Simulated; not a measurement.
# CHBS+ (doublet): one geometry, many settings

What do other methods and options give for CHBS+ (doublet) at this geometry, and how long do they take?

The runs use an electronic-structure code, Gaussian basis; the settings change from run to run.

26 further runs of the same task are left out: 11 that didn't finish, 15 set aside as unsound or not needed. Runs told in other sessions of the task aren't counted.

### Step 1. The geometry

The geometry is a PBE0/def2-TZVP stationary point (not a proven minimum) of the parent state, kept for this charge and spin.

4 atoms, charge 1, spin multiplicity 2.

Atoms are counted from 1 here; the program's logs count them from 0.

Bond lengths: B1–C2 1.415 Å, B1–S3 1.834 Å, C2–S3 1.766 Å, C2–H4 1.076 Å. Angles: C2–B1–S3 64.4°, B1–C2–S3 69.4°, B1–C2–H4 162.5°, S3–C2–H4 128.1°, B1–S3–C2 46.2°.

Geometry (Å):

```tsv
atom	x (Å)	y (Å)	z (Å)
B1	0.0000	-0.9408	0.8056
C2	0.0000	0.4564	1.0268
S3	0.0000	0.1016	-0.7036
H4	0.0000	1.4188	1.5071
```

### Step 2. MP2 on ROHF/cc-pVDZ

Input file in.yaml:

```yaml
crystal:
  periodic: [false, false, false]
  atoms:
    - {symbol: B, position_ang: [0.000000, -0.940798, 0.805566]}
    - {symbol: C, position_ang: [0.000000, 0.456437, 1.026812]}
    - {symbol: S, position_ang: [0.000000, 0.101630, -0.703595]}
    - {symbol: H, position_ang: [0.000000, 1.418810, 1.507124]}
basis:
  gaussian: {orbitals: cc-pVDZ}
total_charge: 1
magnetization: {spin_polarized: false, initial_magnetization: 1}
correlation: {method: mp2, electrons: valence}
```

On the command line:

```bash
dft run in.yaml --threads 1 --pin off --events-out ev --progress --plain --max-ram 2393MiB
```

The program printed:

```text
Functional definition: HF
  name "HF"
  cite "Fock, Z. Phys. 61, 126 (1930) doi:10.1007/BF01340294"
  parent pbe
  exchange = exact_x
  correlation = 0
501 factors; integrals over basis functions are off by at most 1.2e-3 eV
mean field evaluation 1: about -12519.6342 eV, gradient 3.0e1 eV
mean field evaluation 2: about -12519.7919 eV, gradient 3.0e1 eV
mean field evaluation 4: about -12523.7970 eV, gradient 9.3e0 eV
mean field evaluation 8: about -12524.3917 eV, gradient 1.1e0 eV
mean field evaluation 16: about -12519.6342 eV, gradient 3.0e1 eV
mean field evaluation 32: about -12523.7391 eV, gradient 7.8e0 eV
mean field evaluation 64: about -12522.6824 eV, gradient 4.3e-2 eV
mean field -12524.39759288 eV, -460.2631221968 hartree, gradient 4.2e-6 eV, S^2 0.750000; 5 other end points of the search recorded, 0 dependent functions left out
mean field evaluation 96: about -12519.7735 eV, gradient 1.9e1 eV
mean field evaluation 128: about -12522.8812 eV, gradient 1.2e0 eV
mean field evaluation 160: about -12521.2921 eV, gradient 1.1e1 eV
mean field evaluation 192: about -12522.8732 eV, gradient 4.7e-1 eV
7 core orbitals not correlated: weight in the atoms' cores, before any rotation towards them, 1.000 or more for the frozen orbitals, at most 0.000 for the correlated occupied ones
reference -12524.39759288 eV, -460.2631221968 hartree; 7, 6 occupied and 37, 38 virtual orbitals, 501 factors
second order -8.26081872 eV of doubles, -0.02737603 eV of singles
Total energy: -12532.68578763 eV, -460.5677077359 hartree
```

It took 2.3 s on 1 thread of AMD EPYC 7B13, shared host.

### Step 3. CASCI(9,7)/STO-3G

Changes to in.yaml since step 2:

```diff
@@ -8,5 +8,6 @@
 basis:
-  gaussian: {orbitals: cc-pVDZ}
+  gaussian: {orbitals: STO-3G}
 total_charge: 1
 magnetization: {spin_polarized: false, initial_magnetization: 1}
-correlation: {method: mp2, electrons: valence}
+correlation: {active_space: {window: {electrons: 9, orbitals: 7}, fixed_orbitals: true, states: [{multiplicity: 2, weights: [1, 0.5]}, {multiplicity: 4, weights: [1]}]}}
+scf: {lower_state_search: light}
```

Launched as before.

The program printed:

```text
Functional definition: HF
  name "HF"
  cite "Fock, Z. Phys. 61, 126 (1930) doi:10.1007/BF01340294"
  parent pbe
  exchange = exact_x
  correlation = 0
355 factors; integrals over basis functions are off by at most 4.2e-8 eV
mean field evaluation 1: about -12384.3530 eV, gradient 1.3e1 eV
mean field evaluation 2: about -12384.3866 eV, gradient 1.3e1 eV
mean field evaluation 4: about -12385.8556 eV, gradient 2.5e0 eV
mean field evaluation 8: about -12385.9046 eV, gradient 1.3e-2 eV
mean field evaluation 16: about -12384.2566 eV, gradient 1.6e-1 eV
mean field evaluation 32: about -12379.6273 eV, gradient 1.6e-6 eV
mean field -12385.90463659 eV, -455.1735999271 hartree, gradient 8.3e-7 eV, S^2 0.750000; 6 other end points of the search recorded, 0 dependent functions left out
reference -12385.90463659 eV, -455.1735999271 hartree; 14, 13 occupied and 6, 7 virtual orbitals, 355 factors
state -12387.24593402 eV, -455.2228916985 hartree
state -12385.72256851 eV, -455.1669090484 hartree
state -12384.26544878 eV, -455.1133608861 hartree
Total energy: -12385.74906682 eV, -455.1678828435 hartree
```

Wall time 0.33 s (1 thread of AMD EPYC 7B13, shared host).

From the report: 372 determinants; active occupations (of the averaged states) 2.00, 2.00, 1.95, 1.52, 0.84, 0.66, 0.03.

### Step 4. MRCISD+Q(1,4)/STO-3G

Changes to in.yaml since step 3:

```diff
@@ -11,3 +11,2 @@
 magnetization: {spin_polarized: false, initial_magnetization: 1}
-correlation: {active_space: {window: {electrons: 9, orbitals: 7}, fixed_orbitals: true, states: [{multiplicity: 2, weights: [1, 0.5]}, {multiplicity: 4, weights: [1]}]}}
-scf: {lower_state_search: light}
+correlation: {method: fic_mrcisd_q, electrons: outside_noble_gas, active_space: {window: {electrons: 1, orbitals: 4}}}
```

The command is unchanged.

The program printed, shortened:

```text
Functional definition: HF
  name "HF"
  cite "Fock, Z. Phys. 61, 126 (1930) doi:10.1007/BF01340294"
  parent pbe
[...]
242 factors; integrals over basis functions are off by at most 6.8e-5 eV
[...]
mean field -12385.90449005 eV, -455.1735945417 hartree, gradient 8.5e-7 eV, S^2 0.750000; 6 other end points of the search recorded, 0 dependent functions left out
reference -12385.90449005 eV, -455.1735945417 hartree; 14, 13 occupied and 6, 7 virtual orbitals, 242 factors
state -12385.90449005 eV, -455.1735945417 hartree
contracted CI cycle   1: correlation 0.00000000 eV, 0.0000000000 hartree, residual 1.41e1 eV
contracted CI cycle   2: correlation -4.00884355 eV, -0.1473222831 hartree, residual 2.95e0 eV
contracted CI cycle   3: correlation -4.25737057 eV, -0.1564554829 hartree, residual 1.03e0 eV
contracted CI cycle   4: correlation -4.29387765 eV, -0.1577970932 hartree, residual 4.82e-1 eV
[...]
contracted CI cycle   4: correlation -4.55552326 eV, -0.1674123918 hartree, residual 4.85e-1 eV
contracted CI cycle   5: correlation -4.56290272 eV, -0.1676835820 hartree, residual 1.76e-1 eV
contracted CI cycle   6: correlation -4.56381542 eV, -0.1677171231 hartree, residual 5.41e-2 eV
contracted CI cycle   7: correlation -4.56391528 eV, -0.1677207929 hartree, residual 2.03e-2 eV
contracted CI cycle   8: correlation -4.56392847 eV, -0.1677212778 hartree, residual 8.23e-3 eV
contracted CI cycle   9: correlation -4.56393074 eV, -0.1677213611 hartree, residual 3.03e-3 eV
contracted CI cycle  10: correlation -4.56393100 eV, -0.1677213708 hartree, residual 1.05e-3 eV
state -12384.25430122 eV, -455.1129512207 hartree; corrected -12389.42136487 eV, -455.3028373075 hartree
state -12385.90449005 eV, -455.1735945417 hartree; corrected -12390.71051678 eV, -455.3502127664 hartree
WARN: 3 active orbitals are nearly empty or full. The corrections depend on them more than the energy does, and are more stable in an active space without them
Total energy: -12390.71051678 eV, -455.3502127664 hartree
```

Wall time 1.1 s (1 thread of AMD EPYC 7B13, shared host).

From the report: 2 determinants; active occupations 1.00, 0.00, 0.00, 0.00. The report marks this result as in doubt.

### Step 5. BCCD on ROHF/cc-pVDZ

Changes to in.yaml since step 4:

```diff
@@ -8,5 +8,6 @@
 basis:
-  gaussian: {orbitals: STO-3G}
+  gaussian: {orbitals: cc-pVDZ}
 total_charge: 1
 magnetization: {spin_polarized: false, initial_magnetization: 1}
-correlation: {method: fic_mrcisd_q, electrons: outside_noble_gas, active_space: {window: {electrons: 1, orbitals: 4}}}
+correlation: {method: bccd, electrons: outside_noble_gas}
+accuracy: high
```

Launched as before.

The program printed, shortened:

```text
Functional definition: HF
  name "HF"
  cite "Fock, Z. Phys. 61, 126 (1930) doi:10.1007/BF01340294"
  parent pbe
[...]
1129 factors; integrals over basis functions are off by at most 3.7e-9 eV
[...]
mean field -12524.39764279 eV, -460.2631240310 hartree, gradient 2.7e-8 eV, S^2 0.750000; 6 other end points of the search recorded, 0 dependent functions left out
[...]
determinant -12524.39764279 eV, -460.2631240310 hartree, with singles and doubles -12533.29807364 eV, -460.5902088316 hartree
determinant -12522.68244898 eV, -460.2000918211 hartree, with singles and doubles -12532.01015681 eV, -460.5428787611 hartree
7 core orbitals not correlated: weight in the atoms' cores, before any rotation towards them, 1.000 or more for the frozen orbitals, at most 0.000 for the correlated occupied ones
reference -12524.39764279 eV, -460.2631240310 hartree; 7, 6 occupied and 37, 38 virtual orbitals, 1129 factors
second order -8.26084455 eV of doubles, -0.02737613 eV of singles
cycle   1  -8.87411700 eV  change    2.6e-2 eV  update   1.8e-2
[...]
cycle  24  -8.87661402 eV  change  -7.8e-10 eV  update   1.4e-9
Total energy: -12533.27425681 eV, -460.5893335794 hartree
```

Run time: 9.5 s. Hardware: 1 thread of AMD EPYC 7B13, shared host; peak memory 0.27 GiB.

From the report: correlation -8.8766 eV; largest double amplitude 0.13.

### Step 6. CCSD on UHF/6-31G

Changes to in.yaml since step 5:

```diff
@@ -8,6 +8,6 @@
 basis:
-  gaussian: {orbitals: cc-pVDZ}
+  gaussian: {orbitals: 6-31G}
 total_charge: 1
-magnetization: {spin_polarized: false, initial_magnetization: 1}
-correlation: {method: bccd, electrons: outside_noble_gas}
-accuracy: high
+magnetization: {spin_polarized: true, initial_magnetization: 1}
+correlation: {method: ccsd, electrons: all}
+output: {forces: true}
```

The command is unchanged.

The program printed, shortened:

```text
Functional definition: HF
  name "HF"
  cite "Fock, Z. Phys. 61, 126 (1930) doi:10.1007/BF01340294"
  parent pbe
[...]
425 factors; integrals over basis functions are off by at most 2.3e-4 eV
[...]
mean field -12521.47427699 eV, -460.1556923191 hartree, gradient 5.6e-6 eV, S^2 1.103758; 11 other end points of the search recorded, 0 dependent functions left out
determinant -12521.47427699 eV, -460.1556923191 hartree, with singles and doubles -12527.00408130 eV, -460.3589088795 hartree
determinant -12520.01823604 eV, -460.1021838014 hartree, with singles and doubles -12525.79944640 eV, -460.3146393632 hartree
determinant -12519.18932410 eV, -460.0717218494 hartree, with singles and doubles -12523.50739538 eV, -460.2304080421 hartree
determinant -12518.81043775 eV, -460.0577980329 hartree, with singles and doubles -12523.80394693 eV, -460.2413061103 hartree
[...]
determinant -12521.47427699 eV, -460.1556923191 hartree, with singles and doubles -12527.00854195 eV, -460.3590728053 hartree
determinant -12521.33209777 eV, -460.1504673294 hartree, with singles and doubles -12527.00503117 eV, -460.3589437867 hartree
reference -12521.47427699 eV, -460.1556923191 hartree; 14, 13 occupied and 19, 20 virtual orbitals, 425 factors
second order -4.64926789 eV of doubles, -0.00000000 eV of singles
cycle   1  -5.53426318 eV  change    1.8e-6 eV  update   1.9e-6
[...]
cycle   3  -5.53425912 eV  change    8.0e-7 eV  update   5.5e-7
[...]
Total energy: -12527.00853611 eV, -460.3590725906 hartree
Atom 0 at     0.000000    -0.940798     0.805566 Å, force    -0.000000    -4.278915     0.981450 eV/Å
Atom 1 at     0.000000     0.456437     1.026812 Å, force     0.000000     3.166452     0.059010 eV/Å
Atom 2 at     0.000000     0.101630    -0.703595 Å, force     0.000000     0.840849    -1.514423 eV/Å
Atom 3 at     0.000000     1.418810     1.507124 Å, force     0.000000     0.271613     0.473963 eV/Å
Dipole moment:     0.000000     0.121522     0.267324 e Å
```

Run time: 11 s. Hardware: 1 thread of AMD EPYC 7B13, shared host.

From the report: ⟨S²⟩ of the determinant 1.104 (pure doublet: 0.75); correlation -5.5343 eV; T1 0.047; largest double amplitude 0.18.

### Step 7. CCSDTQ/STO-3G

Changes to in.yaml since step 6:

```diff
@@ -8,6 +8,6 @@
 basis:
-  gaussian: {orbitals: 6-31G}
+  gaussian: {orbitals: STO-3G}
 total_charge: 1
 magnetization: {spin_polarized: true, initial_magnetization: 1}
-correlation: {method: ccsd, electrons: all}
-output: {forces: true}
+hamiltonian: {xc: {name: PBE}}
+correlation: {method: ccsdtq, electrons: outside_noble_gas}
```

Same command.

The program printed, shortened:

```text
Functional definition: PBE
  name "PBE"
  cite "Perdew, Burke & Ernzerhof, Phys. Rev. Lett. 77, 3865 (1996) doi:10.1103/PhysRevLett.77.3865"
  parent pbe
[...]
355 factors; integrals over basis functions are off by at most 4.2e-8 eV
[...]
mean field -12405.74123468 eV, -455.9025814612 hartree, gradient 1.5e-6 eV, S^2 0.755549; 7 other end points of the search recorded, 0 dependent functions left out
7 core orbitals not correlated: weight in the atoms' cores, before any rotation towards them, 1.000 or more for the frozen orbitals, at most 0.000 for the correlated occupied ones
reference -12385.70981262 eV, -455.1664402781 hartree; 7, 6 occupied and 6, 7 virtual orbitals, 355 factors
second order -4.39769340 eV of doubles, -0.15486038 eV of singles
cycle   1  -4.42893136 eV  change    1.0e-1 eV  update   1.1e-1
[...]
cycle  21  -5.01019120 eV  change   -3.0e-7 eV  update   2.2e-7
Total energy: -12390.72000382 eV, -455.3505614088 hartree
```

It took 60 s on 1 thread of AMD EPYC 7B13, shared host; peak memory 0.64 GiB.

From the report: ⟨S²⟩ of the determinant 0.756 (pure doublet: 0.75); correlation -5.0102 eV; T1 0.010; largest double amplitude 0.21. The orbitals are Kohn-Sham ones, so correlation energy and T1 don't compare with those on Hartree-Fock orbitals.

### Step 8. All runs side by side

Where basis and cores are those of an earlier UCCSDT(Q)/cc-pVDZ run (-12533.8264 eV), and the records show the same count of frozen orbitals and kind of state, the miss against it is given; a blank cell means that this couldn't be shown. † marks a result that the program doubts.

```tsv
level	correlated	functions	energy (eV)	from UCCSDT(Q) (meV)	time
MP2 on ROHF/cc-pVDZ	valence	51	-12532.6858	1140.6	2.3 s
CASCI(9,7)/STO-3G (mean of several states)		20	-12385.7491		0.33 s
MRCISD+Q(1,4)/STO-3G †	outside noble gas	20	-12390.7105		1.1 s
BCCD on ROHF/cc-pVDZ	outside noble gas	51	-12533.2743	552.1	9.5 s
CCSD on UHF/6-31G	all	33	-12527.0085		11 s
CCSDTQ/STO-3G (on PBE orbitals)	outside noble gas	20	-12390.7200		60 s
```

### Step 9. Summary of results

| quantity | value |
| --- | --- |
| runs | 6 |
| quickest | CASCI(9,7)/STO-3G (mean of several states), 0.33 s |
| slowest | CCSDTQ/STO-3G (on PBE orbitals), 60 s |

**Reading.** Total energies in different bases, with other cores or another treatment of relativity can't be set against each other. CCSDTQ/STO-3G (on PBE orbitals) took 182 times as long as CASCI(9,7)/STO-3G (mean of several states); the jobs differ in more than the method. Among the correlated runs with a miss given, it spans +552 to +1141 meV.
